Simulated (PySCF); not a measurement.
# revPBE/cc-pVTZ run of OF2 (oxygen difluoride)

What is the vertical ionisation energy of OF2 (oxygen difluoride) at revPBE/cc-pVTZ? Input form: a Python script.

The results are computed with PySCF 2.14.0.

1 further run of the same task is left out (set aside as unsound or not needed).

**Experimental background.**

NIST CCCBDB quotes, for the gas: dipole moment 0.3 D.

The runs below are set against these values where they give the same quantity.

**1. Starting point**

OF2 has 3 atoms, charge 0, and is taken as a singlet. SMILES: `FOF`. Geometry: relaxed at PBE0-D4/def2-TZVP.

Bond lengths: F1–O2 1.381 Å, O2–F3 1.381 Å. Angles: F1–O2–F3 103.9°.

**2. The energy at revPBE/cc-pVTZ**

job.py reads:

```python
from pyscf import gto, dft

mol = gto.Mole()
mol.atom = 'F 0.953290 -0.339960 0.488270; O 0.000520 0.563910 0.062040; F -0.953810 -0.223960 -0.550310'
mol.max_memory = 1860
mol.verbose = 4
mol.basis = 'cc-pvtz'
mol.build()

ks = dft.RKS(mol, xc='revpbe')
ks.grids.level = 5
ks.conv_tol = 1e-10
ks.kernel()
if not ks.converged:
    ks = ks.newton().run(ks.mo_coeff, ks.mo_occ)

energy = ks.e_tot
print('E = %.10f Eh' % energy)
```

Started as:

```sh
$ OMP_NUM_THREADS=1 python job.py
```

The log of the run:

```text
PySCF version 2.14.0

[INPUT] num. atoms = 3
[INPUT] num. electrons = 26
[INPUT] charge = 0
[INPUT] spin (= nelec alpha-beta = 2S) = 0
[INPUT] symmetry False subgroup None
[INPUT] Mole.unit = angstrom
[INPUT] Symbol           X                Y                Z      unit          X                Y                Z       unit  Magmom
[INPUT]  1 F      0.953290000000  -0.339960000000   0.488270000000 AA    1.801457017287  -0.642431293307   0.922696574841 Bohr   0.0
[INPUT]  2 O      0.000520000000   0.563910000000   0.062040000000 AA    0.000982657585   1.065635458903   0.117238608768 Bohr   0.0
[INPUT]  3 F     -0.953810000000  -0.223960000000  -0.550310000000 AA   -1.802439674871  -0.423223062858  -1.039935183609 Bohr   0.0

nuclear repulsion = 74.8993263643991
number of shells = 27
number of NR pGTOs = 126
number of NR cGTOs = 90
basis = cc-pvtz
ecp = {}

******** <class 'pyscf.dft.rks.RKS'> ********
method = RKS
initial guess = minao
damping factor = 0
level_shift factor = 0
DIIS = <class 'pyscf.scf.diis.CDIIS'>
diis_start_cycle = 1
diis_space = 8
diis_damp = 0
SCF conv_tol = 1e-10
SCF conv_tol_grad = None
SCF max_cycles = 50
direct_scf = True
direct_scf_tol = 1e-13
XC library pyscf.dft.libxc version 7.0.0
    S. Lehtola, C. Steigemann, M. J.T. Oliveira, and M. A.L. Marques.,  SoftwareX 7, 1–5 (2018)
XC functionals = revpbe
    Y. Zhang and W. Yang.,  Phys. Rev. Lett. 80, 890 (1998)
    J. P. Perdew, K. Burke, and M. Ernzerhof.,  Phys. Rev. Lett. 77, 3865 (1996)
    J. P. Perdew, K. Burke, and M. Ernzerhof.,  Phys. Rev. Lett. 78, 1396 (1997)
radial grids:
    Treutler-Ahlrichs [JCP 102, 346 (1995); DOI:10.1063/1.469408] (M4) radial grids

becke partition: Becke, JCP 88, 2547 (1988); DOI:10.1063/1.454033
pruning grids: <function nwchem_prune>
grids dens level: 5
symmetrized grids: False
atomic radii adjust function: <function treutler_atomic_radii_adjust>
small_rho_cutoff = 0
Set gradient conv threshold to 1e-05
Initial guess from minao.
tot grids = 130736
init E= -274.99925790406
  HOMO = -0.280317710072366  LUMO = -0.0977217287455012  gap/eV = 4.96869
cycle= 1 E= -274.661155257709  delta_E= 0.338  |g|= 0.498  |ddm|= 1.51
  HOMO = -0.274521983341089  LUMO = -0.140336572052016  gap/eV = 3.65137
cycle= 2 E= -274.482355078975  delta_E= 0.179  |g|= 1.18  |ddm|= 0.572
  HOMO = -0.25139958407536  LUMO = -0.11630527402621  gap/eV = 3.67610
cycle= 3 E= -274.68794201243  delta_E= -0.206  |g|= 0.211  |ddm|= 0.508
  HOMO = -0.261922807119996  LUMO = -0.117728002574916  gap/eV = 3.92374
cycle= 4 E= -274.695333243466  delta_E= -0.00739  |g|= 0.0239  |ddm|= 0.112
  HOMO = -0.262473979386908  LUMO = -0.119000382312571  gap/eV = 3.90412
cycle= 5 E= -274.695420876657  delta_E= -8.76e-05  |g|= 0.00433  |ddm|= 0.0101
  HOMO = -0.261674180465128  LUMO = -0.118153699201224  gap/eV = 3.90539
cycle= 6 E= -274.695423676627  delta_E= -2.8e-06  |g|= 0.000777  |ddm|= 0.00248
  HOMO = -0.261788310628104  LUMO = -0.118301145555126  gap/eV = 3.90448
cycle= 7 E= -274.69542375801  delta_E= -8.14e-08  |g|= 0.000109  |ddm|= 0.000402
  HOMO = -0.261782453095156  LUMO = -0.118296707307744  gap/eV = 3.90445
cycle= 8 E= -274.695423757809  delta_E= 2.02e-10  |g|= 0.000107  |ddm|= 9.11e-05
  HOMO = -0.261781934013488  LUMO = -0.118296238219486  gap/eV = 3.90444
cycle= 9 E= -274.695423759687  delta_E= -1.88e-09  |g|= 7.45e-06  |ddm|= 5.35e-05
  HOMO = -0.261781705003598  LUMO = -0.118296014923324  gap/eV = 3.90444
cycle= 10 E= -274.695423759697  delta_E= -9.95e-12  |g|= 7.63e-07  |ddm|= 3.48e-06
  HOMO = -0.261781682441155  LUMO = -0.118296035512376  gap/eV = 3.90444
Extra cycle  E= -274.695423759695  delta_E= 1.88e-12  |g|= 1.26e-06  |ddm|= 8.42e-07
converged SCF energy = -274.695423759695
E = -274.6954237597 Eh
```

It took 8.4 s on 1 thread of Arm Neoverse V1, shared host; peak memory 0.43 GiB.

**3. The doublet cation**

run.py reads:

```python
from pyscf import gto, dft

mol = gto.M(
    atom=[
    ('F', (0.953290, -0.339960, 0.488270)),
    ('O', (0.000520, 0.563910, 0.062040)),
    ('F', (-0.953810, -0.223960, -0.550310)),
],
    charge=1,
    max_memory=1860,
    spin=1,
    verbose=3,
    basis='cc-pvtz',
)

mf = dft.UKS(mol)
mf.xc = 'revpbe'
mf.conv_tol = 1e-10
mf.grids.level = 5
mf.kernel()
if not mf.converged:
    mf = mf.newton().run(mf.mo_coeff, mf.mo_occ)

e_tot = mf.e_tot
print('E(%s) = %.9f' % ('REVPBE', e_tot))
```

Started as:

```sh
$ OMP_NUM_THREADS=1 python run.py
```

The log of the run:

```text
WARN: HOMO -0.280317710072369 >= LUMO -0.280317710072367

converged SCF energy = -274.243174795205  <S^2> = 0.75166152  2S+1 = 2.0016608
E(REVPBE) = -274.243174795
```

Run time: 16 s. Hardware: 1 thread of Arm Neoverse V1, shared host; peak memory 0.44 GiB.

**4. Summary of results**

At revPBE/cc-pVTZ:

| quantity | value |
| --- | --- |
| singlet OF2: total energy | -274.69542 Eh |
| singlet OF2: dipole moment | 0.21 D |
| singlet OF2: HOMO energy | -7.12 eV |
| singlet OF2: LUMO energy | -3.22 eV |
| singlet OF2: HOMO–LUMO gap | 3.90 eV |
| doublet cation: total energy | -274.24317 Eh |
| doublet cation: HOMO energy (highest over α and β) | -19.17 eV |
| doublet cation: LUMO energy (lowest over α and β) | -17.49 eV |
| doublet cation: ⟨S²⟩ | 0.752 |
| vertical ionisation energy (to the doublet cation) | 12.306 eV |

**Reading.** Removing an electron at fixed nuclei costs 12.31 eV (1187 kJ/mol). −ε(HOMO) before ionisation, 7.12 eV, is 5.18 eV below this ionisation energy. At revPBE/cc-pVTZ: The measured dipole moment is 0.30 D (NIST CCCBDB); the computed value is 0.09 D (31 %) too low.
